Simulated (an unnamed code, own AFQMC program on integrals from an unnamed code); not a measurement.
# AlB− (quartet): quantum Monte Carlo beside coupled cluster, aug-cc-pVDZ

How near does AFQMC come to the top of the ladder for AlB− (quartet)?

Program: unnamed code, Gaussian basis, and an in-house AFQMC program on its integrals; all values are calculated. Level of theory: aug-cc-pVDZ, frozen cores. These are calculated values, not measurements.

Plan: PBE (unrestricted); r2SCAN (unrestricted); PBE0 (unrestricted); B3LYP (unrestricted); CCSD(T) on UHF; wB97M-V (unrestricted); B2PLYP (unrestricted); CCSDT(Q) on UHF; CCSD(T) on UHF; CCSD(T) on UHF; PBE (unrestricted); r2SCAN (unrestricted); PBE0 (unrestricted); B3LYP (unrestricted); wB97M-V (unrestricted); B2PLYP (unrestricted); Phaseless AFQMC, CISD trial on UHF.

4 further runs of the same task are left out: 4 that didn't finish.

**1. The geometry**

The geometry is a PBE0/def2-TZVP stationary point (not a proven minimum) of the parent state, kept for this charge and spin.

2 atoms, charge -1, spin multiplicity 4.

Atoms are counted from 1 here; the program's logs count them from 0.

Bond lengths: B1–Al2 2.023 Å.

**2. PBE (unrestricted)**

Input file in.yaml:

```yaml
crystal:
  periodic: [false, false, false]
  atoms:
    - {symbol: B, position_ang: [0.000000, 0.000000, 0.000000]}
    - {symbol: Al, position_ang: [0.000000, 0.000000, 2.023407]}
basis:
  gaussian: {orbitals: aug-cc-pVDZ}
total_charge: -1
magnetization: {spin_polarized: true, initial_magnetization: 3}
hamiltonian: {xc: {name: PBE}}
output: {orbitals: {seedname: orbitals}}
```

On the command line:

```
$ dft run in.yaml --threads 1 --pin off --events-out ev --progress --plain --max-ram 5120MiB --backend cpu
```

Log:

```text
Functional definition: PBE
  name "PBE"
  cite "Perdew, Burke & Ernzerhof, Phys. Rev. Lett. 77, 3865 (1996) doi:10.1103/PhysRevLett.77.3865"
  parent pbe
  parameter kappa = 0.804
  parameter beta = 0.06672455060314922
  exchange = pbe_x(kappa = kappa, mu = beta*pi^2/3)
  correlation = pbe_c(beta = beta)
505 factors; their error is unknown
mean field evaluation 1: about -7264.2566 eV, gradient 7.4e0 eV
mean field evaluation 2: about -7257.8812 eV, gradient 2.2e1 eV
mean field evaluation 4: about -7264.8045 eV, gradient 1.2e0 eV
mean field evaluation 8: about -7264.8232 eV, gradient 2.4e-2 eV
mean field evaluation 16: about -7261.9759 eV, gradient 6.9e0 eV
mean field evaluation 32: about -7264.7984 eV, gradient 1.2e-3 eV
mean field -7264.79842654 eV, -266.9764179182 hartree, gradient 3.8e-5 eV, S^2 3.753912; 4 other end points of the search recorded, 0 dependent functions left out
reference -7264.79846849 eV, -266.9764194599 hartree; 11, 8 occupied and 39, 42 virtual orbitals, 505 factors
Total energy: -7264.79846849 eV, -266.9764194599 hartree
```

Wall time 1.8 s (1 thread of AMD EPYC 7R13 (Zen 3), shared host); peak memory 1.6 GiB.

From the report: ⟨S²⟩ of the determinant 3.754 (pure quartet: 3.75).

**3. r2SCAN (unrestricted)**

Changes to in.yaml since step 2:

```diff
@@ -9,3 +9,2 @@
 magnetization: {spin_polarized: true, initial_magnetization: 3}
-hamiltonian: {xc: {name: PBE}}
-output: {orbitals: {seedname: orbitals}}
+hamiltonian: {xc: {name: r2SCAN}}
```

Launched as before.

Log:

```text
Functional definition: r2SCAN
  name "r2SCAN"
  cite "Furness, Kaplan, Ning, Perdew & Sun, J. Phys. Chem. Lett. 11, 8208 (2020) doi:10.1021/acs.jpclett.0c02405"
  cite "Furness, Kaplan, Ning, Perdew & Sun, J. Phys. Chem. Lett. 11, 9248 (2020) doi:10.1021/acs.jpclett.0c03077"
  parent r2scan
  parameter k0 = 0.174
  parameter k1 = 0.065
  parameter a1 = 4.9479
  exchange = r2scan_x(k0 = k0, k1 = k1, a1 = a1)
  correlation = r2scan_c
505 factors; their error is unknown
mean field evaluation 1: about -7267.9756 eV, gradient 6.2e0 eV
mean field evaluation 2: about -7265.3672 eV, gradient 1.5e1 eV
mean field evaluation 4: about -7268.4019 eV, gradient 7.3e-1 eV
mean field evaluation 8: about -7268.4098 eV, gradient 2.3e-2 eV
mean field evaluation 16: about -7268.3849 eV, gradient 7.7e-5 eV
mean field -7268.38488432 eV, -267.1082178105 hartree, gradient 1.5e-5 eV, S^2 3.758109; 1 other end points of the search recorded, 0 dependent functions left out
reference -7268.38494570 eV, -267.1082200662 hartree; 11, 8 occupied and 39, 42 virtual orbitals, 505 factors
Total energy: -7268.38494570 eV, -267.1082200662 hartree
```

It took 2 s on 1 thread of AMD EPYC 7R13 (Zen 3), shared host; peak memory 1.6 GiB.

From the report: ⟨S²⟩ of the determinant 3.758 (pure quartet: 3.75).

**4. PBE0 (unrestricted)**

Changes to in.yaml since step 3:

```diff
@@ -9,2 +9,3 @@
 magnetization: {spin_polarized: true, initial_magnetization: 3}
-hamiltonian: {xc: {name: r2SCAN}}
+hamiltonian: {xc: {name: PBE0}}
+output: {orbitals: {seedname: orbitals}}
```

Same command.

Log:

```text
Functional definition: PBE0
  name "PBE0"
  cite "Adamo & Barone, J. Chem. Phys. 110, 6158 (1999) doi:10.1063/1.478522"
  cite "Perdew, Burke & Ernzerhof, Phys. Rev. Lett. 77, 3865 (1996) doi:10.1103/PhysRevLett.77.3865"
  parent pbe
  parameter a = 0.25
  parameter kappa = 0.804
  parameter beta = 0.06672455060314922
  exchange = (1 - a)*pbe_x(kappa = kappa, mu = beta*pi^2/3) + a*exact_x
  correlation = pbe_c(beta = beta)
503 factors; integrals over basis functions are off by at most 6.5e-4 eV
mean field evaluation 1: about -7265.2291 eV, gradient 4.2e0 eV
mean field evaluation 2: about -7264.9519 eV, gradient 6.5e0 eV
mean field evaluation 4: about -7265.4650 eV, gradient 2.4e-1 eV
mean field evaluation 8: about -7265.4743 eV, gradient 5.0e-2 eV
mean field evaluation 16: about -7265.4744 eV, gradient 2.5e-5 eV
mean field -7265.47441685 eV, -267.0012601038 hartree, gradient 2.5e-5 eV, S^2 3.754592; 1 other end points of the search recorded, 0 dependent functions left out
reference -7265.47444864 eV, -267.0012612719 hartree; 11, 8 occupied and 39, 42 virtual orbitals, 503 factors
Total energy: -7265.47444864 eV, -267.0012612719 hartree
```

Run time: 1 s. Hardware: 1 thread of AMD EPYC 7R13 (Zen 3), shared host; peak memory 1.6 GiB.

From the report: ⟨S²⟩ of the determinant 3.755 (pure quartet: 3.75).

**5. B3LYP (unrestricted)**

Changes to in.yaml since step 4:

```diff
@@ -9,3 +9,2 @@
 magnetization: {spin_polarized: true, initial_magnetization: 3}
-hamiltonian: {xc: {name: PBE0}}
-output: {orbitals: {seedname: orbitals}}
+hamiltonian: {xc: {name: B3LYP}}
```

Launched as before.

Log, shortened:

```text
Functional definition: B3LYP
  name "B3LYP"
  cite "Stephens, Devlin, Chabalowski & Frisch, J. Phys. Chem. 98, 11623 (1994) doi:10.1021/j100096a001"
  cite "Becke, Phys. Rev. A 38, 3098 (1988) doi:10.1103/PhysRevA.38.3098"
  cite "Lee, Yang & Parr, Phys. Rev. B 37, 785 (1988) doi:10.1103/PhysRevB.37.785"
  cite "Vosko, Wilk & Nusair, Can. J. Phys. 58, 1200 (1980) doi:10.1139/p80-159"
[...]
503 factors; integrals over basis functions are off by at most 6.5e-4 eV
[...]
mean field -7270.11344704 eV, -267.1717413188 hartree, gradient 6.1e-5 eV, S^2 3.754738; 0 other end points of the search recorded, 0 dependent functions left out
reference -7270.11361398 eV, -267.1717474536 hartree; 11, 8 occupied and 39, 42 virtual orbitals, 503 factors
Total energy: -7270.11361398 eV, -267.1717474536 hartree
```

Run time: 0.94 s. Hardware: 1 thread of AMD EPYC 7R13 (Zen 3), shared host; peak memory 1.6 GiB.

From the report: ⟨S²⟩ of the determinant 3.755 (pure quartet: 3.75).

**6. CCSD(T) on UHF**

Changes to in.yaml since step 5:

```diff
@@ -9,2 +9,2 @@
 magnetization: {spin_polarized: true, initial_magnetization: 3}
-hamiltonian: {xc: {name: B3LYP}}
+correlation: {method: ccsd_t, electrons: outside_noble_gas, hamiltonian_folder: ham}
```

On the command line:

```
$ dft run in.yaml --threads 1 --pin off --events-out ev --progress --plain --max-ram 15360MiB --backend cuda --devices 0, --max-vram 18GiB
```

Log, shortened:

```text
Functional definition: HF
  name "HF"
  cite "Fock, Z. Phys. 61, 126 (1930) doi:10.1007/BF01340294"
  parent pbe
[...]
503 factors; integrals over basis functions are off by at most 6.5e-4 eV
[...]
mean field -7251.43055701 eV, -266.4851577739 hartree, gradient 2.6e-6 eV, S^2 3.760852; 21 other end points of the search recorded, 0 dependent functions left out
determinant -7251.43055701 eV, -266.4851577739 hartree, with singles and doubles -7255.16734435 eV, -266.6224821757 hartree
determinant -7249.68213438 eV, -266.4209044275 hartree, with singles and doubles -7253.03242954 eV, -266.5440255038 hartree
determinant -7249.62090411 eV, -266.4186542564 hartree, with singles and doubles -7253.07497376 eV, -266.5455889750 hartree
determinant -7249.58849285 eV, -266.4174631647 hartree, with singles and doubles -7252.97105668 eV, -266.5417700927 hartree
[...]
determinant -7249.02402927 eV, -266.3967195106 hartree, with singles and doubles -7252.48583198 eV, -266.5239384138 hartree
determinant -7248.72753181 eV, -266.3858234301 hartree, with singles and doubles -7251.67250252 eV, -266.4940491074 hartree
determinant -7248.48510127 eV, -266.3769142721 hartree, with singles and doubles -7251.96246566 eV, -266.5047050562 hartree
6 core orbitals not correlated: weight in the atoms' cores, before any rotation towards them, 1.000 or more for the frozen orbitals, at most 0.000 for the correlated occupied ones
reference -7251.43055701 eV, -266.4851577739 hartree; 5, 2 occupied and 39, 42 virtual orbitals, 503 factors
second order -2.91130007 eV of doubles, -0.00000000 eV of singles
cycle   1  -3.73662546 eV  change    1.6e-4 eV  update   2.8e-3
[...]
cycle   9  -3.73944595 eV  change    2.2e-6 eV  update   4.7e-6
perturbative correction -0.22182137 eV, -0.0081517850 hartree
Total energy: -7255.39182432 eV, -266.6307316627 hartree
```

Wall time 6 s (1 × NVIDIA H100 80GB HBM3 with 1 thread of AMD EPYC 7R13 (Zen 3), shared host); peak host memory 1.6 GiB.

From the report: ⟨S²⟩ of the determinant 3.761 (pure quartet: 3.75); correlation -3.9613 eV; T1 0.055; largest double amplitude 0.06.

This run also writes the integrals to the folder ham.

**7. wB97M-V (unrestricted)**

Changes to in.yaml since step 6:

```diff
@@ -9,2 +9,3 @@
 magnetization: {spin_polarized: true, initial_magnetization: 3}
-correlation: {method: ccsd_t, electrons: outside_noble_gas, hamiltonian_folder: ham}
+hamiltonian: {xc: {name: wB97M-V}}
+output: {orbitals: {seedname: orbitals}}
```

On the command line:

```
$ dft run in.yaml --threads 1 --pin off --events-out ev --progress --plain --max-ram 5120MiB --backend cpu
```

Log, shortened:

```text
Functional definition: wB97M-V
  name "wB97M-V"
  cite "Mardirossian & Head-Gordon, J. Chem. Phys. 144, 214110 (2016) doi:10.1063/1.4952647"
  cite "Becke, J. Chem. Phys. 107, 8554 (1997) doi:10.1063/1.475007"
  cite "Vydrov & Van Voorhis, J. Chem. Phys. 133, 244103 (2010) doi:10.1063/1.3521275"
  # Of w^i u^j: cxij and so on, Table III.
[...]
  gx(w, u) = 1 - cx + cx01*u + cx10*w
  gss(w, u) = css00 + css04*u^4 + css10*w + css20*w^2 + css43*w^4*u^3
  gos(w, u) = cos00 + cos10*w + (cos20 + cos21*u)*w^2 + (cos60 + cos61*u)*w^6
[...]
      + integral(e_c_pw_mod_opposite_spin*gos(b97_w_opposite, b97_u_opposite)) + vv10(b, c)
512 factors; their error is unknown
245 factors; integrals over basis functions are off by at most 9.2e-6 eV
[...]
mean field -7268.72873906 eV, -267.1208542390 hartree, gradient 7.4e-5 eV, S^2 3.753249; 0 other end points of the search recorded, 0 dependent functions left out
reference -7268.72876904 eV, -267.1208553409 hartree; 11, 8 occupied and 39, 42 virtual orbitals, 512 factors
Total energy: -7268.72876904 eV, -267.1208553409 hartree
```

Run time: 3.1 s. Hardware: 1 thread of AMD EPYC 7R13 (Zen 3), shared host; peak memory 1.6 GiB.

From the report: ⟨S²⟩ of the determinant 3.753 (pure quartet: 3.75).

**8. B2PLYP (unrestricted)**

Changes to in.yaml since step 7:

```diff
@@ -9,3 +9,3 @@
 magnetization: {spin_polarized: true, initial_magnetization: 3}
-hamiltonian: {xc: {name: wB97M-V}}
-output: {orbitals: {seedname: orbitals}}
+hamiltonian: {xc: {name: B2PLYP}}
+correlation: {electrons: outside_noble_gas}
```

Same command.

Log, shortened:

```text
Functional definition: B2PLYP
  name "B2PLYP"
  cite "Grimme, J. Chem. Phys. 124, 034108 (2006) doi:10.1063/1.2148954"
  cite "Becke, Phys. Rev. A 38, 3098 (1988) doi:10.1103/PhysRevA.38.3098"
  cite "Lee, Yang & Parr, Phys. Rev. B 37, 785 (1988) doi:10.1103/PhysRevB.37.785"
[...]
503 factors; integrals over basis functions are off by at most 6.5e-4 eV
[...]
mean field -7264.25869988 eV, -266.9565833290 hartree, gradient 7.3e-6 eV, S^2 3.756652; 2 other end points of the search recorded, 0 dependent functions left out
6 core orbitals not correlated: weight in the atoms' cores, before any rotation towards them, 1.000 or more for the frozen orbitals, at most 0.000 for the correlated occupied ones
reference -7264.25880470 eV, -266.9565871812 hartree; 5, 2 occupied and 39, 42 virtual orbitals, 503 factors
second order -4.10126099 eV of doubles, -0.00000000 eV of singles
Total energy: -7265.36614517 eV, -266.9972811928 hartree
```

It took 1.3 s on 1 thread of AMD EPYC 7R13 (Zen 3), shared host; peak memory 1.6 GiB.

From the report: ⟨S²⟩ of the determinant 3.757 (pure quartet: 3.75).

**9. CCSDT(Q) on UHF**

Changes to in.yaml since step 8:

```diff
@@ -9,3 +9,2 @@
 magnetization: {spin_polarized: true, initial_magnetization: 3}
-hamiltonian: {xc: {name: B2PLYP}}
-correlation: {electrons: outside_noble_gas}
+correlation: {method: ccsdt_q, electrons: outside_noble_gas}
```

On the command line:

```
$ dft run in.yaml --threads 1 --pin off --events-out ev --progress --plain --max-ram 15360MiB --backend cuda --devices 0, --max-vram 18GiB
```

Log, shortened:

```text
Functional definition: HF
  name "HF"
  cite "Fock, Z. Phys. 61, 126 (1930) doi:10.1007/BF01340294"
  parent pbe
[...]
833 factors; integrals over basis functions are off by at most 2.4e-7 eV
[...]
mean field -7251.43056872 eV, -266.4851582041 hartree, gradient 2.4e-6 eV, S^2 3.760852; 22 other end points of the search recorded, 0 dependent functions left out
determinant -7251.43056872 eV, -266.4851582041 hartree, with singles and doubles -7255.16735610 eV, -266.6224826077 hartree
determinant -7249.68214587 eV, -266.4209048498 hartree, with singles and doubles -7253.03243805 eV, -266.5440258163 hartree
determinant -7249.62091570 eV, -266.4186546823 hartree, with singles and doubles -7253.07498598 eV, -266.5455894240 hartree
determinant -7249.58850461 eV, -266.4174635969 hartree, with singles and doubles -7252.97086516 eV, -266.5417630545 hartree
[...]
determinant -7248.72754406 eV, -266.3858238802 hartree, with singles and doubles -7251.67251351 eV, -266.4940495114 hartree
determinant -7248.61255525 eV, -266.3815981195 hartree, with singles and doubles -7251.96697051 eV, -266.5048706066 hartree
determinant -7248.48511357 eV, -266.3769147241 hartree, with singles and doubles -7251.96248073 eV, -266.5047056100 hartree
6 core orbitals not correlated: weight in the atoms' cores, before any rotation towards them, 1.000 or more for the frozen orbitals, at most 0.000 for the correlated occupied ones
reference -7251.43056872 eV, -266.4851582041 hartree; 5, 2 occupied and 39, 42 virtual orbitals, 833 factors
second order -2.91129971 eV of doubles, -0.00000000 eV of singles
cycle   1  -3.42362038 eV  change   -5.1e-1 eV  update   9.9e-2
[...]
cycle  22  -4.02152087 eV  change    3.4e-7 eV  update   4.4e-7
perturbative correction -0.02031418 eV, -0.0007465322 hartree
Total energy: -7255.47240376 eV, -266.6336929023 hartree
```

Run time: 21 s. Hardware: 1 × NVIDIA H100 80GB HBM3 with 1 thread of AMD EPYC 7R13 (Zen 3), shared host; peak host memory 1.6 GiB.

From the report: ⟨S²⟩ of the determinant 3.761 (pure quartet: 3.75); correlation -4.0418 eV; T1 0.065; largest double amplitude 0.07.

**10. CCSD(T) on UHF**

Input file in.yaml:

```yaml
crystal:
  periodic: [false, false, false]
  atoms:
    - {symbol: B, position_ang: [0.000000, 0.000000, 0.000000]}
    - {symbol: Al, position_ang: [0.000000, 0.000000, 2.023407]}
basis:
  gaussian: {orbitals: "def2-TZVPPD.json"}
total_charge: -1
magnetization: {spin_polarized: true, initial_magnetization: 3}
correlation: {method: ccsd_t, electrons: outside_noble_gas}
```

Same command.

Log, shortened:

```text
Functional definition: HF
  name "HF"
  cite "Fock, Z. Phys. 61, 126 (1930) doi:10.1007/BF01340294"
  parent pbe
[...]
508 factors; integrals over basis functions are off by at most 1.2e-3 eV
[...]
mean field -7251.54412833 eV, -266.4893314431 hartree, gradient 4.5e-6 eV, S^2 3.760406; 9 other end points of the search recorded, 0 dependent functions left out
determinant -7251.54412833 eV, -266.4893314431 hartree, with singles and doubles -7255.69753833 eV, -266.6419664452 hartree
determinant -7249.63032314 eV, -266.4190003995 hartree, with singles and doubles -7253.44122918 eV, -266.5590486132 hartree
determinant -7249.44007759 eV, -266.4120090046 hartree, with singles and doubles -7253.29287812 eV, -266.5535968123 hartree
determinant -7249.42001155 eV, -266.4112715911 hartree, with singles and doubles -7253.29036144 eV, -266.5535043262 hartree
determinant -7248.96572805 eV, -266.3945769805 hartree, with singles and doubles -7252.68521263 eV, -266.5312655175 hartree
determinant -7248.81332878 eV, -266.3889764103 hartree, with singles and doubles -7252.08991227 eV, -266.5093886329 hartree
6 core orbitals not correlated: weight in the atoms' cores, before any rotation towards them, 1.000 or more for the frozen orbitals, at most 0.000 for the correlated occupied ones
reference -7251.54412833 eV, -266.4893314431 hartree; 5, 2 occupied and 74, 77 virtual orbitals, 508 factors
second order -3.36991394 eV of doubles, -0.00000000 eV of singles
cycle   1  -4.08363973 eV  change   -1.7e-1 eV  update   2.5e-2
[...]
cycle  11  -4.11063083 eV  change   -3.7e-7 eV  update   7.1e-6
perturbative correction -0.27864106 eV, -0.0102398701 hartree
Total energy: -7255.93340022 eV, -266.6506342098 hartree
```

Wall time 10 s (1 × NVIDIA H100 80GB HBM3 with 1 thread of AMD EPYC 7R13 (Zen 3), shared host); peak host memory 1.6 GiB.

From the report: ⟨S²⟩ of the determinant 3.760 (pure quartet: 3.75); correlation -4.3893 eV; T1 0.053; largest double amplitude 0.06.

**11. CCSD(T) on UHF**

Changes to in.yaml since step 10:

```diff
@@ -6,3 +6,3 @@
 basis:
-  gaussian: {orbitals: "def2-TZVPPD.json"}
+  gaussian: {orbitals: "def2-QZVPPD.json"}
 total_charge: -1
```

Same command.

Log, shortened:

```text
Functional definition: HF
  name "HF"
  cite "Fock, Z. Phys. 61, 126 (1930) doi:10.1007/BF01340294"
  parent pbe
[...]
832 factors; integrals over basis functions are off by at most 8.8e-4 eV
[...]
mean field -7251.76014844 eV, -266.4972700355 hartree, gradient 8.1e-6 eV, S^2 3.760881; 13 other end points of the search recorded, 0 dependent functions left out
determinant -7251.76014844 eV, -266.4972700355 hartree, with singles and doubles -7256.12703966 eV, -266.6577503280 hartree
determinant -7249.93020773 eV, -266.4300209549 hartree, with singles and doubles -7253.90967162 eV, -266.5762635554 hartree
determinant -7249.78862076 eV, -266.4248177296 hartree, with singles and doubles -7253.78750278 eV, -266.5717739333 hartree
determinant -7249.76733806 eV, -266.4240356051 hartree, with singles and doubles -7253.81329440 eV, -266.5727217579 hartree
determinant -7249.54852973 eV, -266.4159945469 hartree, with singles and doubles -7253.37777187 eV, -266.5567166001 hartree
determinant -7249.53781520 eV, -266.4156007952 hartree, with singles and doubles -7253.48415403 eV, -266.5606260726 hartree
determinant -7249.11122232 eV, -266.3999237962 hartree, with singles and doubles -7252.55981459 eV, -266.5266572247 hartree
6 core orbitals not correlated: weight in the atoms' cores, before any rotation towards them, 1.000 or more for the frozen orbitals, at most 0.000 for the correlated occupied ones
reference -7251.76014844 eV, -266.4972700355 hartree; 5, 2 occupied and 128, 131 virtual orbitals, 832 factors
second order -3.58941448 eV of doubles, -0.00000000 eV of singles
cycle   1  -4.21180589 eV  change   -2.4e-1 eV  update   2.9e-2
[...]
cycle  12  -4.25179924 eV  change   -1.4e-6 eV  update   4.9e-6
perturbative correction -0.30354095 eV, -0.0111549240 hartree
Total energy: -7256.31548862 eV, -266.6646756996 hartree
```

It took 16 s on 1 × NVIDIA H100 80GB HBM3 with 1 thread of AMD EPYC 7R13 (Zen 3), shared host; peak host memory 1.6 GiB.

From the report: ⟨S²⟩ of the determinant 3.761 (pure quartet: 3.75); correlation -4.5553 eV; T1 0.053; largest double amplitude 0.04.

**12. PBE (unrestricted)**

Input file in.yaml:

```yaml
crystal:
  periodic: [false, false, false]
  atoms:
    - {symbol: B, position_ang: [0.000000, 0.000000, 0.000000]}
    - {symbol: Al, position_ang: [0.000000, 0.000000, 2.023407]}
basis:
  gaussian: {orbitals: def2-TZVPD}
total_charge: -1
magnetization: {spin_polarized: true, initial_magnetization: 3}
hamiltonian: {xc: {name: PBE}}
output: {orbitals: {seedname: orbitals}}
```

On the command line:

```
$ dft run in.yaml --threads 1 --pin off --events-out ev --progress --plain --max-ram 5120MiB --backend cpu
```

Log:

```text
Functional definition: PBE
  name "PBE"
  cite "Perdew, Burke & Ernzerhof, Phys. Rev. Lett. 77, 3865 (1996) doi:10.1103/PhysRevLett.77.3865"
  parent pbe
  parameter kappa = 0.804
  parameter beta = 0.06672455060314922
  exchange = pbe_x(kappa = kappa, mu = beta*pi^2/3)
  correlation = pbe_c(beta = beta)
429 factors; their error is unknown
mean field evaluation 1: about -7264.7041 eV, gradient 6.0e0 eV
mean field evaluation 2: about -7262.1043 eV, gradient 1.6e1 eV
mean field evaluation 4: about -7264.9893 eV, gradient 5.4e-1 eV
mean field evaluation 8: about -7264.9915 eV, gradient 2.9e-2 eV
mean field -7264.99153903 eV, -266.9835146711 hartree, gradient 5.6e-5 eV, S^2 3.753987; 0 other end points of the search recorded, 0 dependent functions left out
reference -7264.99157265 eV, -266.9835159067 hartree; 11, 8 occupied and 69, 72 virtual orbitals, 429 factors
Total energy: -7264.99157265 eV, -266.9835159067 hartree
```

Run time: 0.9 s. Hardware: 1 thread of AMD EPYC 7R13 (Zen 3), shared host; peak memory 1.6 GiB.

From the report: ⟨S²⟩ of the determinant 3.754 (pure quartet: 3.75).

[end of part 1 of 2]
